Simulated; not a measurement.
**NH₃ (triplet): one geometry, many settings at distance H1–H2 along a hydrogen transfer = 0.820 Å**

What do other methods and options give for NH₃ (triplet) at this geometry, and how long do they take?

The runs use an electronic-structure code, Gaussian basis; the settings change from run to run.

6 further runs of the same task are left out: 6 that didn't finish.

### 1 What is computed

The geometry derives from fragments relaxed apart (PBE0/def2-TZVP) and kept rigid, so it is no stationary point. A hydrogen atom is moved between rigid fragments.

4 atoms, charge 0, spin multiplicity 3.

Atoms are counted from 1 here; the program's logs count them from 0.

Bond lengths: H1–H2 0.820 Å, N3–H4 1.040 Å.

### 2 CISDTQ/6-31G

in.yaml reads:

```yaml
crystal:
  periodic: [false, false, false]
  atoms:
    - {symbol: H, position_ang: [-2.101907, 0.059434, 0.000000]}
    - {symbol: H, position_ang: [-1.281907, 0.059434, 0.000000]}
    - {symbol: N, position_ang: [0.209093, 0.059434, 0.000000]}
    - {symbol: H, position_ang: [0.478175, -0.944792, 0.000000]}
basis:
  gaussian: {orbitals: 6-31G}
magnetization: {spin_polarized: false, initial_magnetization: 2}
correlation: {active_space: {ras: {orbitals: [3, 2, 9], electrons: 8, max_holes: 4, max_particles: 4}, fixed_orbitals: true}}
accuracy: high
```

Launch:

```
> dft run in.yaml --threads 1 --pin off --events-out ev --progress --plain --max-ram 2393MiB
```

Output:

```text
Functional definition: HF
  name "HF"
  cite "Fock, Z. Phys. 61, 126 (1930) doi:10.1007/BF01340294"
  parent pbe
  exchange = exact_x
  correlation = 0
343 factors; integrals over basis functions are off by at most 1.0e-8 eV
mean field evaluation 1: about -1523.7730 eV, gradient 1.0e1 eV
mean field evaluation 2: about -1523.7721 eV, gradient 1.0e1 eV
mean field evaluation 4: about -1524.6272 eV, gradient 1.6e0 eV
mean field evaluation 8: about -1524.6500 eV, gradient 1.1e-3 eV
mean field -1524.65001397 eV, -56.0298545685 hartree, gradient 7.8e-8 eV, S^2 2.000000; 0 other end points of the search recorded, 0 dependent functions left out
reference -1524.65001397 eV, -56.0298545685 hartree; 6, 4 occupied and 9, 11 virtual orbitals, 343 factors
state -1527.56099228 eV, -56.1368310481 hartree
Total energy: -1527.56099228 eV, -56.1368310481 hartree
```

Wall time 0.78 s (1 thread of Arm Neoverse V2, shared host).

From the report: 131,936 determinants.

### 3 CASSCF(2,4)/6-31G

Edit in.yaml of step 2 so:

```diff
@@ -10,3 +10,3 @@
 magnetization: {spin_polarized: false, initial_magnetization: 2}
-correlation: {active_space: {ras: {orbitals: [3, 2, 9], electrons: 8, max_holes: 4, max_particles: 4}, fixed_orbitals: true}}
-accuracy: high
+correlation: {active_space: {window: {electrons: 2, orbitals: 4}}}
+output: {forces: true}
```

Same command.

Output:

```text
Functional definition: HF
  name "HF"
  cite "Fock, Z. Phys. 61, 126 (1930) doi:10.1007/BF01340294"
  parent pbe
  exchange = exact_x
  correlation = 0
228 factors; integrals over basis functions are off by at most 1.0e-3 eV
mean field evaluation 1: about -1523.7730 eV, gradient 1.0e1 eV
mean field evaluation 2: about -1523.7721 eV, gradient 1.0e1 eV
mean field evaluation 4: about -1524.6272 eV, gradient 1.6e0 eV
mean field evaluation 8: about -1524.6500 eV, gradient 1.1e-3 eV
mean field -1524.65001233 eV, -56.0298545083 hartree, gradient 8.4e-6 eV, S^2 2.000000; 0 other end points of the search recorded, 0 dependent functions left out
reference -1524.65001233 eV, -56.0298545083 hartree; 6, 4 occupied and 9, 11 virtual orbitals, 228 factors
state -1524.76345140 eV, -56.0340233173 hartree
the calculation of the forces begins
Total energy: -1524.76345140 eV, -56.0340233173 hartree
Atom 0 at    -2.101907     0.059434     0.000000 Å, force     1.552944    -0.180413    -0.000000 eV/Å
Atom 1 at    -1.281907     0.059434     0.000000 Å, force    -3.992061     0.260648    -0.000000 eV/Å
Atom 2 at     0.209093     0.059434     0.000000 Å, force     2.569201    -0.460514     0.000000 eV/Å
Atom 3 at     0.478175    -0.944792     0.000000 Å, force    -0.130084     0.380279    -0.000000 eV/Å
Dipole moment:     0.174650    -0.385230     0.000000 e Å
```

Wall time 0.12 s (1 thread of Arm Neoverse V2, shared host).

From the report: 16 determinants; active occupations 1.00, 1.00, 0.00, 0.00.

### 4 CCSDT(Q)/B on UHF/6-31G

Edit in.yaml of step 3 so:

```diff
@@ -9,4 +9,4 @@
   gaussian: {orbitals: 6-31G}
-magnetization: {spin_polarized: false, initial_magnetization: 2}
-correlation: {active_space: {window: {electrons: 2, orbitals: 4}}}
-output: {forces: true}
+magnetization: {spin_polarized: true, initial_magnetization: 2}
+correlation: {method: ccsdt_q_b, electrons: all}
+scf: {lower_state_search: full}
```

Same command.

Output:

```text
Functional definition: HF
  name "HF"
  cite "Fock, Z. Phys. 61, 126 (1930) doi:10.1007/BF01340294"
  parent pbe
  exchange = exact_x
  correlation = 0
336 factors; integrals over basis functions are off by at most 4.7e-8 eV
mean field evaluation 1: about -1524.0700 eV, gradient 8.7e0 eV
mean field evaluation 2: about -1524.0696 eV, gradient 8.6e0 eV
mean field evaluation 4: about -1524.8164 eV, gradient 1.2e0 eV
mean field evaluation 8: about -1524.8410 eV, gradient 2.5e-3 eV
mean field evaluation 16: about -1524.8407 eV, gradient 1.8e-1 eV
mean field evaluation 32: about -1448.2819 eV, gradient 3.2e1 eV
mean field evaluation 64: about -1521.2715 eV, gradient 1.9e0 eV
mean field -1524.84100100 eV, -56.0368732124 hartree, gradient 4.0e-6 eV, S^2 2.025592; 3 other end points of the search recorded, 0 dependent functions left out
reference -1524.84100100 eV, -56.0368732124 hartree; 6, 4 occupied and 9, 11 virtual orbitals, 336 factors
second order -2.14578677 eV of doubles, -0.00000000 eV of singles
cycle   1  -2.50593224 eV  change   -3.6e-1 eV  update   4.8e-2
cycle   2  -2.70613580 eV  change   -2.0e-1 eV  update   2.2e-2
cycle   3  -2.73669913 eV  change   -3.1e-2 eV  update   9.1e-3
cycle   4  -2.74278304 eV  change   -6.1e-3 eV  update   4.9e-3
cycle   5  -2.74454876 eV  change   -1.8e-3 eV  update   2.2e-3
cycle   6  -2.74535810 eV  change   -8.1e-4 eV  update   1.0e-3
cycle   7  -2.74530603 eV  change    5.2e-5 eV  update   4.5e-4
cycle   8  -2.74529684 eV  change    9.2e-6 eV  update   2.2e-4
cycle   9  -2.74525980 eV  change    3.7e-5 eV  update   1.1e-4
cycle  10  -2.74525478 eV  change    5.0e-6 eV  update   4.5e-5
cycle  11  -2.74527421 eV  change   -1.9e-5 eV  update   2.2e-5
cycle  12  -2.74527254 eV  change    1.7e-6 eV  update   9.5e-6
cycle  13  -2.74526932 eV  change    3.2e-6 eV  update   4.2e-6
cycle  14  -2.74526561 eV  change    3.7e-6 eV  update   2.0e-6
cycle  15  -2.74526448 eV  change    1.1e-6 eV  update   8.6e-7
cycle  16  -2.74526416 eV  change    3.2e-7 eV  update   4.2e-7
perturbative correction -0.00312226 eV, -0.0001147411 hartree
Total energy: -1527.58938742 eV, -56.1378745505 hartree
```

It took 1.7 s on 1 thread of Arm Neoverse V2, shared host.

From the report: ⟨S²⟩ of the determinant 2.026 (pure triplet: 2.00); correlation -2.7484 eV; T1 0.013; largest double amplitude 0.06.

### 5 HF/def2-mTZVP

Edit in.yaml of step 4 so:

```diff
@@ -8,5 +8,5 @@
 basis:
-  gaussian: {orbitals: 6-31G}
-magnetization: {spin_polarized: true, initial_magnetization: 2}
-correlation: {method: ccsdt_q_b, electrons: all}
-scf: {lower_state_search: full}
+  gaussian: {orbitals: def2-mTZVP}
+magnetization: {spin_polarized: false, initial_magnetization: 2}
+hamiltonian: {xc: hf}
+output: {orbitals: {seedname: orbitals}}
```

Same command.

Output:

```text
Functional definition: HF
  name "HF"
  cite "Fock, Z. Phys. 61, 126 (1930) doi:10.1007/BF01340294"
  parent pbe
  exchange = exact_x
  correlation = 0
264 factors; integrals over basis functions are off by at most 1.3e-3 eV
mean field evaluation 1: about -1524.5728 eV, gradient 1.1e1 eV
mean field evaluation 2: about -1524.5722 eV, gradient 1.1e1 eV
mean field evaluation 4: about -1525.5391 eV, gradient 2.1e0 eV
mean field evaluation 8: about -1525.5704 eV, gradient 1.7e-1 eV
mean field -1525.57100574 eV, -56.0637003918 hartree, gradient 2.5e-5 eV, S^2 2.000000; 0 other end points of the search recorded, 0 dependent functions left out
reference -1525.57100574 eV, -56.0637003918 hartree; 6, 4 occupied and 22, 24 virtual orbitals, 264 factors
Total energy: -1525.57100574 eV, -56.0637003918 hartree
```

Run time: 0.09 s. Hardware: 1 thread of Arm Neoverse V2, shared host.

### 6 CISD/6-31G

Edit in.yaml of step 5 so:

```diff
@@ -8,5 +8,4 @@
 basis:
-  gaussian: {orbitals: def2-mTZVP}
+  gaussian: {orbitals: 6-31G, point_charges: [{charge: 1.00, position_ang: [5.412, 0.324, 0.808]}]}
 magnetization: {spin_polarized: false, initial_magnetization: 2}
-hamiltonian: {xc: hf}
-output: {orbitals: {seedname: orbitals}}
+correlation: {active_space: {ras: {orbitals: [3, 2, 9], electrons: 8, max_holes: 2, max_particles: 2}, fixed_orbitals: true}}
```

The command is unchanged.

Output:

```text
Functional definition: HF
  name "HF"
  cite "Fock, Z. Phys. 61, 126 (1930) doi:10.1007/BF01340294"
  parent pbe
  exchange = exact_x
  correlation = 0
228 factors; integrals over basis functions are off by at most 1.0e-3 eV
mean field evaluation 1: about -1523.7208 eV, gradient 1.0e1 eV
mean field evaluation 2: about -1523.7200 eV, gradient 1.0e1 eV
mean field evaluation 4: about -1524.5786 eV, gradient 1.8e0 eV
mean field evaluation 8: about -1524.6133 eV, gradient 8.5e-4 eV
mean field -1524.61325737 eV, -56.0285037884 hartree, gradient 7.2e-6 eV, S^2 2.000000; 0 other end points of the search recorded, 0 dependent functions left out
reference -1524.61325737 eV, -56.0285037884 hartree; 6, 4 occupied and 9, 11 virtual orbitals, 228 factors
state -1527.41292832 eV, -56.1313897979 hartree
Total energy: -1527.41292832 eV, -56.1313897979 hartree
```

Run time: 0.18 s. Hardware: 1 thread of Arm Neoverse V2, shared host.

From the report: 7,162 determinants.

### 7 BCCD/6-31G

in.yaml reads:

```yaml
crystal:
  periodic: [false, false, false]
  atoms:
    - {symbol: H, position_ang: [-2.101907, 0.059434, 0.000000]}
    - {symbol: H, position_ang: [-1.281907, 0.059434, 0.000000]}
    - {symbol: N, position_ang: [0.209093, 0.059434, 0.000000]}
    - {symbol: H, position_ang: [0.478175, -0.944792, 0.000000]}
basis:
  gaussian: {orbitals: 6-31G}
magnetization: {spin_polarized: true, initial_magnetization: 2}
hamiltonian: {xc: {name: B3LYP}}
correlation: {method: bccd, electrons: outside_noble_gas}
accuracy: high
output: {forces: true}
```

Same command.

Output:

```text
Functional definition: B3LYP
  name "B3LYP"
  cite "Stephens, Devlin, Chabalowski & Frisch, J. Phys. Chem. 98, 11623 (1994) doi:10.1021/j100096a001"
  cite "Becke, Phys. Rev. A 38, 3098 (1988) doi:10.1103/PhysRevA.38.3098"
  cite "Lee, Yang & Parr, Phys. Rev. B 37, 785 (1988) doi:10.1103/PhysRevB.37.785"
  cite "Vosko, Wilk & Nusair, Can. J. Phys. 58, 1200 (1980) doi:10.1139/p80-159"
  parameter a0 = 0.2
  parameter ax = 0.72
  parameter ac = 0.81
  exchange = (1 - a0 - ax)*slater_x + ax*b88_x + a0*exact_x
  correlation = (1 - ac)*vwn_rpa_c + ac*lyp_c
343 factors; integrals over basis functions are off by at most 1.0e-8 eV
mean field evaluation 1: about -1532.8785 eV, gradient 1.4e1 eV
mean field evaluation 2: about -1532.8721 eV, gradient 1.4e1 eV
mean field evaluation 4: about -1533.8534 eV, gradient 6.6e-1 eV
mean field evaluation 8: about -1533.8584 eV, gradient 7.3e-3 eV
mean field evaluation 16: about -1533.8584 eV, gradient 4.4e-7 eV
mean field -1533.85839294 eV, -56.3682562538 hartree, gradient 9.9e-8 eV, S^2 2.008134; 0 other end points of the search recorded, 0 dependent functions left out
1 core orbitals not correlated: weight in the atoms' cores, before any rotation towards them, 1.000 or more for the frozen orbitals, at most 0.000 for the correlated occupied ones
reference -1524.57588669 eV, -56.0271304410 hartree; 5, 3 occupied and 9, 11 virtual orbitals, 343 factors
second order -2.32020062 eV of doubles, -0.16018815 eV of singles
cycle   1  -2.77169100 eV  change   -2.9e-1 eV  update   4.1e-2
cycle   2  -2.90821062 eV  change   -1.4e-1 eV  update   1.7e-2
cycle   3  -2.93444263 eV  change   -2.6e-2 eV  update   6.2e-3
cycle   4  -2.93673969 eV  change   -2.3e-3 eV  update   2.8e-3
cycle   5  -2.93762767 eV  change   -8.9e-4 eV  update   9.7e-4
cycle   6  -2.93780947 eV  change   -1.8e-4 eV  update   4.3e-4
cycle   7  -2.93791337 eV  change   -1.0e-4 eV  update   2.2e-4
cycle   8  -2.93794583 eV  change   -3.2e-5 eV  update   6.4e-5
cycle   9  -2.93794228 eV  change    3.6e-6 eV  update   2.6e-5
cycle  10  -2.93794658 eV  change   -4.3e-6 eV  update   1.5e-5
cycle  11  -2.93794662 eV  change   -3.7e-8 eV  update   6.8e-6
cycle  12  -2.93794657 eV  change    5.1e-8 eV  update   2.2e-6
cycle  13  -2.93794520 eV  change    1.4e-6 eV  update   7.1e-7
cycle  14  -2.93794510 eV  change    9.4e-8 eV  update   2.3e-7
cycle  15  -2.93794514 eV  change   -3.9e-8 eV  update   9.4e-8
cycle  16  -2.93794517 eV  change   -2.4e-8 eV  update   3.9e-8
cycle  17  -2.93794518 eV  change   -1.4e-8 eV  update   2.0e-8
cycle  18  -2.93794520 eV  change   -1.6e-8 eV  update   1.4e-8
cycle  19  -2.93794523 eV  change   -3.0e-8 eV  update   4.9e-8
cycle  20  -2.93794523 eV  change   -4.8e-9 eV  update   2.0e-8
cycle  21  -2.93794523 eV  change   -2.1e-9 eV  update   6.7e-9
cycle  22  -2.93794524 eV  change  -9.7e-10 eV  update   3.5e-9
cycle  23  -2.93794524 eV  change  -3.2e-10 eV  update   1.4e-9
cycle  24  -2.93794524 eV  change  -1.8e-10 eV  update  4.0e-10
the calculation of the forces begins
Total energy: -1527.51383192 eV, -56.1350979370 hartree
Atom 0 at    -2.101907     0.059434     0.000000 Å, force     0.666289    -0.175958     0.000000 eV/Å
Atom 1 at    -1.281907     0.059434     0.000000 Å, force    -2.450178     0.195103    -0.000000 eV/Å
Atom 2 at     0.209093     0.059434     0.000000 Å, force     1.702695     0.714010     0.000000 eV/Å
Atom 3 at     0.478175    -0.944792     0.000000 Å, force     0.081194    -0.733155     0.000000 eV/Å
Dipole moment:     0.111367    -0.368869     0.000000 e Å
```

Wall time 1.9 s (1 thread of Arm Neoverse V2, shared host).

From the report: ⟨S²⟩ of the determinant 2.008 (pure triplet: 2.00); correlation -2.9379 eV; largest double amplitude 0.05.

### 8 CCSDT on UHF/6-31G

Edit in.yaml of step 7 so:

```diff
@@ -10,4 +10,3 @@
 magnetization: {spin_polarized: true, initial_magnetization: 2}
-hamiltonian: {xc: {name: B3LYP}}
-correlation: {method: bccd, electrons: outside_noble_gas}
+correlation: {method: ccsdt, electrons: outside_noble_gas}
 accuracy: high
```

Same command.

Output:

```text
Functional definition: HF
  name "HF"
  cite "Fock, Z. Phys. 61, 126 (1930) doi:10.1007/BF01340294"
  parent pbe
  exchange = exact_x
  correlation = 0
343 factors; integrals over basis functions are off by at most 1.0e-8 eV
mean field evaluation 1: about -1524.0700 eV, gradient 8.7e0 eV
mean field evaluation 2: about -1524.0696 eV, gradient 8.6e0 eV
mean field evaluation 4: about -1524.8164 eV, gradient 1.2e0 eV
mean field evaluation 8: about -1524.8410 eV, gradient 2.5e-3 eV
mean field evaluation 16: about -1524.8170 eV, gradient 1.2e0 eV
mean field -1524.84100102 eV, -56.0368732131 hartree, gradient 4.2e-8 eV, S^2 2.025592; 0 other end points of the search recorded, 0 dependent functions left out
1 core orbitals not correlated: weight in the atoms' cores, before any rotation towards them, 1.000 or more for the frozen orbitals, at most 0.000 for the correlated occupied ones
reference -1524.84100102 eV, -56.0368732131 hartree; 5, 3 occupied and 9, 11 virtual orbitals, 343 factors
second order -2.11868038 eV of doubles, -0.00000000 eV of singles
cycle   1  -2.48014573 eV  change   -3.6e-1 eV  update   4.8e-2
cycle   2  -2.68054924 eV  change   -2.0e-1 eV  update   2.2e-2
cycle   3  -2.71102360 eV  change   -3.0e-2 eV  update   9.1e-3
cycle   4  -2.71713240 eV  change   -6.1e-3 eV  update   4.9e-3
cycle   5  -2.71885472 eV  change   -1.7e-3 eV  update   2.2e-3
cycle   6  -2.71966427 eV  change   -8.1e-4 eV  update   1.0e-3
cycle   7  -2.71962009 eV  change    4.4e-5 eV  update   4.4e-4
cycle   8  -2.71960702 eV  change    1.3e-5 eV  update   2.2e-4
cycle   9  -2.71957041 eV  change    3.7e-5 eV  update   1.1e-4
cycle  10  -2.71956544 eV  change    5.0e-6 eV  update   4.5e-5
cycle  11  -2.71958500 eV  change   -2.0e-5 eV  update   2.2e-5
cycle  12  -2.71958347 eV  change    1.5e-6 eV  update   9.4e-6
cycle  13  -2.71958014 eV  change    3.3e-6 eV  update   4.2e-6
cycle  14  -2.71957644 eV  change    3.7e-6 eV  update   2.0e-6
cycle  15  -2.71957537 eV  change    1.1e-6 eV  update   8.6e-7
cycle  16  -2.71957501 eV  change    3.6e-7 eV  update   4.2e-7
cycle  17  -2.71957500 eV  change    7.4e-9 eV  update   1.8e-7
cycle  18  -2.71957498 eV  change    2.4e-8 eV  update   6.9e-8
cycle  19  -2.71957500 eV  change   -1.8e-8 eV  update   3.7e-8
cycle  20  -2.71957500 eV  change    1.2e-9 eV  update   2.1e-8
cycle  21  -2.71957512 eV  change   -1.2e-7 eV  update   3.7e-8
cycle  22  -2.71957515 eV  change   -3.5e-8 eV  update   1.4e-8
cycle  23  -2.71957516 eV  change   -1.1e-8 eV  update   5.8e-9
cycle  24  -2.71957517 eV  change   -3.6e-9 eV  update   2.6e-9
cycle  25  -2.71957517 eV  change   -1.1e-9 eV  update  8.4e-10
cycle  26  -2.71957517 eV  change  -6.1e-10 eV  update  3.2e-10
the calculation of the forces begins
mean field evaluation 32: about -1524.8419 eV, gradient 3.7e-2 eV
Total energy: -1527.56057619 eV, -56.1368157571 hartree
Atom 0 at    -2.101907     0.059434     0.000000 Å, force     0.625281    -0.178119     0.000000 eV/Å
Atom 1 at    -1.281907     0.059434     0.000000 Å, force    -2.363662     0.198463    -0.000000 eV/Å
Atom 2 at     0.209093     0.059434     0.000000 Å, force     1.646371     0.753109     0.000000 eV/Å
Atom 3 at     0.478175    -0.944792     0.000000 Å, force     0.092010    -0.773454     0.000000 eV/Å
Dipole moment:     0.109758    -0.366620    -0.000000 e Å
```

Wall time 1.6 s (1 thread of Arm Neoverse V2, shared host).

From the report: ⟨S²⟩ of the determinant 2.026 (pure triplet: 2.00); correlation -2.7196 eV; T1 0.015; largest double amplitude 0.06.

### 9 The runs in one table

Where basis and cores are those of an earlier FCI/6-31G run (-1527.5632 eV), and the state is the same kind, the miss against it is given.

```csv
level,correlated,functions,energy (eV),from FCI (meV),time
CISDTQ/6-31G,outside noble gas,15,-1527.5610,2.2,0.78 s
"CASSCF(2,4)/6-31G",,15,-1524.7635,2799.7,0.12 s
CCSDT(Q)/B on UHF/6-31G,all,15,-1527.5894,,1.7 s
HF/def2-mTZVP,,28,-1525.5710,,0.09 s
CISD/6-31G (beside a point charge),valence,15,-1527.4129,,0.18 s
BCCD/6-31G (on B3LYP orbitals),outside noble gas,15,-1527.5138,49.4,1.9 s
CCSDT on UHF/6-31G,outside noble gas,15,-1527.5606,2.6,1.6 s
```

### 10 What came out

```
quantity                                  value
    runs                                      7
quickest                  HF/def2-mTZVP, 0.09 s
 slowest  BCCD/6-31G (on B3LYP orbitals), 1.9 s
```

**Reading.** Total energies in different bases, with other cores or another treatment of relativity can't be set against each other. BCCD/6-31G (on B3LYP orbitals) took 21 times as long as HF/def2-mTZVP; the jobs differ in more than the method. Among the correlated runs with a miss given, it spans +2 to +49 meV. Hartree-Fock, CASSCF and CASCI lack dynamic correlation by design. Cores frozen from Kohn-Sham orbitals shift the total energy.
